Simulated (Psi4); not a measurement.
# NH3 (ammonia): M06-L/def2-TZVPPD

Aim: the energy change on altering one bond length of NH3 (ammonia) at M06-L/def2-TZVPPD, from 2 runs. 

The results are computed with Psi4 1.11.

**Experimental background.**

From NIST CCCBDB, for the gas: dipole moment 1.47 D.

How close the calculation comes is told below.

## (1) The molecule

NH3: 4 atoms, total charge 0, spin state singlet. As SMILES, `N`. The coordinates come from a PBE0-D4/def2-TZVP relaxation.

Bond lengths: N1–H2 1.013 Å, N1–H3 1.013 Å, N1–H4 1.013 Å. Angles: H2–N1–H3 107.1°, H2–N1–H4 107.1°, H3–N1–H4 107.1°.

## (2) Energy and gradient at M06-L/def2-TZVPPD

h3n.in reads:

```
memory 2200 MB

molecule {
  0 1
  N     -0.069910     0.249470     0.110930
  H      0.490470    -0.301820     0.749180
  H     -0.887480    -0.301940    -0.118910
  H      0.466920     0.354280    -0.741200
  symmetry c1
}

set basis def2-TZVPPD
set reference rks
set puream true
set e_convergence 1e-09
set d_convergence 1e-08
set scf_type pk
set dft_radial_points 99
set dft_spherical_points 590

energy_value, wavefunction = gradient('m06-l', return_wfn=True)
print_variables()
```

The run is started by

```console
$ psi4 h3n.in h3n.out -n 1
```

h3n.out:

```text
[...]
  Running in c1 symmetry.
[...]
  Nuclear repulsion =   11.949539011427511
[...]
  Multiplicity = 1
[...]
  Nalpha       = 5
  Nbeta        = 5
[...]
    Number of basis functions: 88
[...]
   @RKS iter   1:   -56.30496008409877   -1.53671e-01   9.28305e-03 ADIIS/DIIS
[...]
   @RKS iter  10:   -56.57426298598504   -1.51701e-11   6.43584e-09 DIIS
[...]
    Orbital Energies [Eh]
    ---------------------
    Doubly Occupied:
       1A    -14.148958     2A     -0.818354     3A     -0.423333
       4A     -0.423328     5A     -0.232508
[...]
  @RKS Final Energy:   -56.57426298598504
   => Energetics <=
    Nuclear Repulsion Energy =             11.9495390114275111
    One-Electron Energy =                 -99.7187396318007018
    Two-Electron Energy =                  39.2267527622353285
    DFT Exchange-Correlation Energy =      -8.0318151278471710
    Empirical Dispersion Energy =           0.0000000000000000
    VV10 Nonlocal Energy =                  0.0000000000000000
    Total Energy =                        -56.5742629859850439
[...]
 Multipole Moments:
 ------------------------------------------------------------------------------------
     Multipole            Electronic (a.u.)      Nuclear  (a.u.)        Total (a.u.)
 ------------------------------------------------------------------------------------
 L = 1.  Multiply by 2.5417464519 to convert [e a0] to [Debye]
 Dipole X            :         -0.0718428            0.2156503            0.1438074
 Dipole Y            :          0.2563521           -0.7695439           -0.5131918
 Dipole Z            :          0.1139972           -0.3421840           -0.2281868
 Magnitude           :                                                    0.5797548
[...]
  -Total Gradient:
     Atom            X                  Y                   Z
    ------   -----------------  -----------------  -----------------
       1        0.000322639723    -0.001153931097    -0.000521041953
       2        0.001582562446    -0.000409050308     0.002978154700
       3       -0.003372810968    -0.000394346572    -0.000123217685
       4        0.001475677797     0.001946889299    -0.002346304109
[...]
```

Wall time 49 s (1 thread of Intel Xeon at 2.50GHz (Skylake/Cascade Lake), shared host); peak memory 1 GiB.

## (3) The distorted shape, same level

h3n.xyz reads:

```xyz
4
H3N
N     -0.338349     0.197060     0.537033
H      0.222031    -0.354230     1.175283
H     -1.155919    -0.354350     0.307193
H      0.466920     0.354280    -0.741200
```

job.py reads:

```python
import psi4

psi4.set_memory('2200 MB')
psi4.set_num_threads(1)
psi4.set_output_file('h3n.out', False)

with open('h3n.xyz') as f:
    atoms = ''.join(f.readlines()[2:])
geom = psi4.geometry('0 1\n' + atoms + 'symmetry c1')

psi4.set_options({
    'reference': 'rks',
    'puream': True,
    'e_convergence': 1e-09,
    'd_convergence': 1e-08,
    'scf_type': 'pk',
    'dft_radial_points': 99,
    'dft_spherical_points': 590,
})

energy_value, wavefunction = psi4.gradient("m06-l/def2-TZVPPD", return_wfn=True)
psi4.oeprop(wavefunction, "DIPOLE", "MAYER_INDICES", "WIBERG_LOWDIN_INDICES")
print('gradient / Eh bohr^-1')
print(energy_value.np.round(6))
print(f'energy = {wavefunction.energy():.10f} Eh')
```

The run is started by

```console
$ python job.py
```

h3n.out:

```text
[...]
  Running in c1 symmetry.
[...]
  Nuclear repulsion =   10.594475553557427
[...]
  Multiplicity = 1
[...]
  Nalpha       = 5
  Nbeta        = 5
[...]
    Number of basis functions: 88
[...]
   @RKS iter   1:   -56.14496712404289   -1.31624e-01   9.84385e-03 DIIS/ADIIS
[...]
   @RKS iter  11:   -56.48905097234910   -3.00631e-11   7.73618e-09 DIIS
[...]
    Orbital Energies [Eh]
    ---------------------
    Doubly Occupied:
       1A    -14.184668     2A     -0.790494     3A     -0.426199
       4A     -0.352011     5A     -0.233440
[...]
  @RKS Final Energy:   -56.48905097234910
   => Energetics <=
    Nuclear Repulsion Energy =             10.5944755535574267
    One-Electron Energy =                 -97.0538424830631641
    Two-Electron Energy =                  37.8520043839160181
    DFT Exchange-Correlation Energy =      -7.8816884267593927
    Empirical Dispersion Energy =           0.0000000000000000
    VV10 Nonlocal Energy =                  0.0000000000000000
    Total Energy =                        -56.4890509723491050
[...]
  -Total Gradient:
     Atom            X                  Y                   Z
    ------   -----------------  -----------------  -----------------
       1       -0.044629091660    -0.030353529804     0.070836965133
       2       -0.006832295469     0.004884036628     0.008640006199
       3       -0.004841014025     0.004886546911     0.009894387019
       4        0.056324824692     0.020567887000    -0.089406943729
[...]
 Multipole Moments:
 ------------------------------------------------------------------------------------
     Multipole            Electronic (a.u.)      Nuclear  (a.u.)        Total (a.u.)
 ------------------------------------------------------------------------------------
 L = 1.  Multiply by 2.5417464519 to convert [e a0] to [Debye]
 Dipole X            :         -0.3141092            0.4226627            0.1085535
 Dipole Y            :          0.2421567           -0.7291268           -0.4869701
 Dipole Z            :          0.4985460           -0.6707823           -0.1722363
 Magnitude           :                                                    0.5278154
[...]
```

On the terminal:

```text
gradient / Eh bohr^-1
[[-0.044629 -0.030354  0.070837]
 [-0.006832  0.004884  0.00864 ]
 [-0.004841  0.004887  0.009894]
 [ 0.056325  0.020568 -0.089407]]
energy = -56.4890509723 Eh
```

It took 46 s on 1 thread of Intel Xeon at 2.50GHz (Skylake/Cascade Lake), shared host; peak memory 1 GiB.

## (4) Summary of results

Level: M06-L/def2-TZVPPD.

| quantity | value |
| --- | --- |
| first shape: total energy | -56.57426 Eh |
| first shape: dipole moment | 1.47 D |
| first shape: HOMO energy | -6.33 eV |
| first shape: LUMO energy | 0.32 eV |
| first shape: HOMO–LUMO gap | 6.65 eV |
| first shape: largest force on an atom | 0.175 eV/Å |
| distorted shape: total energy | -56.48905 Eh |
| distorted shape: dipole moment | 1.34 D |
| distorted shape: HOMO energy | -6.35 eV |
| distorted shape: LUMO energy | -1.66 eV |
| distorted shape: HOMO–LUMO gap | 4.70 eV |
| distorted shape: largest force on an atom | 5.536 eV/Å |
| energy change with the N1–H4 bond stretched from 1.013 to 1.519 Å | 2.319 eV |

With the N1–H4 bond stretched from 1.013 to 1.519 Å the energy rises by 2.32 eV (224 kJ/mol). The first shape isn't relaxed at this level, so the change isn't measured from a minimum. Experiment gives 1.47 D for the dipole moment (NIST CCCBDB), so the computed value is within 0.01 D.
